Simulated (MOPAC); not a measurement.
Input file for MOPAC: AM1 on CH5F (a complex), monomers drawn apart or pushed together.

```
AM1 1SCF PRECISE CHARGE=0 THREADS=1
CH5F

F     -0.30930747 1    -0.02402792 1    -0.31728572 1
H     -0.24903741 1    -0.01129726 1     0.60755849 1
C     -0.01254614 1    -0.03314966 1     3.23382224 1
H     -0.21581723 1     0.98322356 1     2.89402934 1
H      0.06487830 1    -0.02652708 1     4.31948402 1
H     -0.82740714 1    -0.69888650 1     2.94693743 1
H      0.93036173 1    -0.38935359 1     2.81787564 1
```

It printed:

```
*******************************************************************************
 **                                                                           **
 **                              MOPAC v23.2.5                                **
 **                                                                           **
 *******************************************************************************
 ** MOPAC's Digital Object Identifier: https://doi.org/10.5281/zenodo.6511958 **
 **                                                                           **
 ** Please cite the open-source release paper for use of this MOPAC version:  **
 ** J. E. Moussa and J. J. P. Stewart (2026)                                  **
 ** MOPAC: An open-source semiempirical molecular orbital program             **
 ** J. Open Source Softw., 11(119), 8025, https://doi.org/10.21105/joss.08025 **
 *******************************************************************************

                              AM1 CALCULATION RESULTS

 *******************************************************************************
 *  AM1        - The AM1 Hamiltonian to be used
 *
 *
 *
 *                 CHARGE ON SYSTEM = 0
 *
 *
 *
 *  PRECISE    - TIGHTER CRITERIA TO BE USED
 *  1SCF       - DO 1 SCF AND THEN STOP
 *  THREADS=1  - MULTI-THREADING NOT USED
 *  T=         - A TIME OF 172800.0 SECONDS REQUESTED
 *  DUMP=N     - RESTART FILE WRITTEN EVERY 7200.0 SECONDS REQUESTED
 *******************************************************************************
AM1 1SCF PRECISE CHARGE=0 THREADS=1
 CH5F

   ATOM   CHEMICAL          X               Y               Z
  NUMBER   SYMBOL      (ANGSTROMS)     (ANGSTROMS)     (ANGSTROMS)

     1       F         -0.30930747  *  -0.02402792  *  -0.31728572  *
     2       H         -0.24903741  *  -0.01129726  *   0.60755849  *
     3       C         -0.01254614  *  -0.03314966  *   3.23382224  *
     4       H         -0.21581723  *   0.98322356  *   2.89402934  *
     5       H          0.06487830  *  -0.02652708  *   4.31948402  *
     6       H         -0.82740714  *  -0.69888650  *   2.94693743  *
     7       H          0.93036173  *  -0.38935359  *   2.81787564  *



          CARTESIAN COORDINATES

    NO.       ATOM           X           Y           Z

     1         F         -0.3093     -0.0240     -0.3173
     2         H         -0.2490     -0.0113      0.6076
     3         C         -0.0125     -0.0331      3.2338
     4         H         -0.2158      0.9832      2.8940
     5         H          0.0649     -0.0265      4.3195
     6         H         -0.8274     -0.6989      2.9469
     7         H          0.9304     -0.3894      2.8179

  H: (AM1): M.J.S. DEWAR ET AL, J. AM. CHEM. SOC. 107 3902-3909 (1985)
  C: (AM1): M.J.S. DEWAR ET AL, J. AM. CHEM. SOC. 107 3902-3909 (1985)
  F: (AM1): M.J.S. DEWAR AND E. G. ZOEBISCH, THEOCHEM, 180, 1 (1988).

           Empirical Formula: C H5 F  =     7 atoms



      MOLECULAR POINT GROUP   :   C3v


      RHF CALCULATION, NO. OF DOUBLY OCCUPIED LEVELS = 8


 -------------------------------------------------------------------------------
 AM1 1SCF PRECISE CHARGE=0 THREADS=1
 CH5F



     1SCF WAS SPECIFIED, SO BFGS WAS NOT USED
     SCF FIELD WAS ACHIEVED


                              AM1 CALCULATION
                                                       MOPAC v23.2.5 Linux




          FINAL HEAT OF FORMATION =        -76.50308 KCAL/MOL =    -320.08888 KJ/MOL


          COSMO AREA              =         86.10 SQUARE ANGSTROMS
          COSMO VOLUME            =         62.55 CUBIC ANGSTROMS

          IONIZATION POTENTIAL    =         13.749663 EV
          HOMO LUMO ENERGIES (EV) =        -13.750  4.271
          NO. OF FILLED LEVELS    =          8
          MOLECULAR WEIGHT        =         36.0489         POINT GROUP:  C3v

          MOLECULAR DIMENSIONS (Angstroms)

            Atom       Atom       Distance
            H     5    F     1     4.65184
            H     4    H     6     1.79062
            H     7    H     4     1.54953


          SCF CALCULATIONS        =          1





   ATOM   CHEMICAL          X               Y               Z
  NUMBER   SYMBOL      (ANGSTROMS)     (ANGSTROMS)     (ANGSTROMS)

     1       F         -0.30930747  *  -0.02402792  *  -0.31728572  *
     2       H         -0.24903741  *  -0.01129726  *   0.60755849  *
     3       C         -0.01254614  *  -0.03314966  *   3.23382224  *
     4       H         -0.21581723  *   0.98322356  *   2.89402934  *
     5       H          0.06487830  *  -0.02652708  *   4.31948402  *
     6       H         -0.82740714  *  -0.69888650  *   2.94693743  *
     7       H          0.93036173  *  -0.38935359  *   2.81787564  *

                             CARTESIAN COORDINATES

   1    F       -0.309307470    -0.024027920    -0.317285720
   2    H       -0.249037410    -0.011297260     0.607558490
   3    C       -0.012546140    -0.033149660     3.233822240
   4    H       -0.215817230     0.983223560     2.894029340
   5    H        0.064878300    -0.026527080     4.319484020
   6    H       -0.827407140    -0.698886500     2.946937430
   7    H        0.930361730    -0.389353590     2.817875640


           Empirical Formula: C H5 F  =     7 atoms



      MOLECULAR POINT GROUP   :   C3v


                  EIGENVALUES
 -47.97200 -29.75823 -17.04528 -13.93906 -13.93729 -13.88335 -13.87866 -13.74966
   4.27127   4.31569   4.31970   4.94277   5.57790


              NET ATOMIC CHARGES AND DIPOLE CONTRIBUTIONS

  ATOM NO.   TYPE          CHARGE      No. of ELECS.   s-Pop       p-Pop
    1          F          -0.282563        7.2826     1.90119     5.38138
    2          H           0.280923        0.7191     0.71908
    3          C          -0.275082        4.2751     1.21895     3.05613
    4          H           0.066911        0.9331     0.93309
    5          H           0.074581        0.9254     0.92542
    6          H           0.067274        0.9327     0.93273
    7          H           0.067957        0.9320     0.93204
 DIPOLE           X         Y         Z       TOTAL
 POINT-CHG.     0.091     0.015     1.327     1.330
 HYBRID         0.034     0.008     0.539     0.540
 SUM            0.125     0.023     1.866     1.870


          ATOMIC ORBITAL ELECTRON POPULATIONS

     Atom    s        px        py        pz
    1  F   1.90119   1.99738   1.99988   1.38411
    2  H   0.71908
    3  C   1.21895   1.01238   1.01123   1.03253
    4  H   0.93309
    5  H   0.92542
    6  H   0.93273
    7  H   0.93204

 **********************
 *                    *
 * JOB ENDED NORMALLY *
 *                    *
 **********************




 == MOPAC DONE ==
```

The run finished.

Cost: around 0.04 core-seconds (rough).
